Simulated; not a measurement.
## Chalcopyrite AgInSe2

Calculation: r²SCAN+rVV10 (PAW).

Numerical settings: plane-wave cutoff 560 eV, 8×8×8 k mesh, Fermi–Dirac smearing 0.01 eV, no spin polarisation, scalar-relativistic PAW data made under PBE.

Cell (relaxed at this level):

```
CELL_PARAMETERS angstrom
     -3.05820     3.05820     5.90091
      3.05820    -3.05820     5.90091
      3.05820     3.05820    -5.90091
ATOMIC_POSITIONS crystal
  In 0.25000 0.75000 0.50000
  In 0.50000 0.50000 0.00000
  Ag 0.00000 0.00000 0.00000
  Ag 0.75000 0.25000 0.50000
  Se 0.61957 0.62500 0.49457
  Se 0.37500 0.86957 0.99457
  Se 0.13043 0.12500 0.50543
  Se 0.87500 0.38043 0.00543
```

```
Item                            Value
--------  ---------------------------
band gap  0.36 eV (on the SCF k mesh)
```

Measured, for comparison: band gap 1.24 eV (temperature not stated, not corrected to a static lattice, direct or pseudo-direct at Γ; as tabulated in Ghosh et al. (2024), arXiv:2401.16805).

Note: the relaxation could not lower the start's symmetry, so the cell can be a saddle point above a distorted one.

Spin–orbit coupling is not included.

Static lattice: no zero-point or thermal effects.

Cost on a shared machine: very roughly 15 core-minutes.

The program is an electronic-structure code.
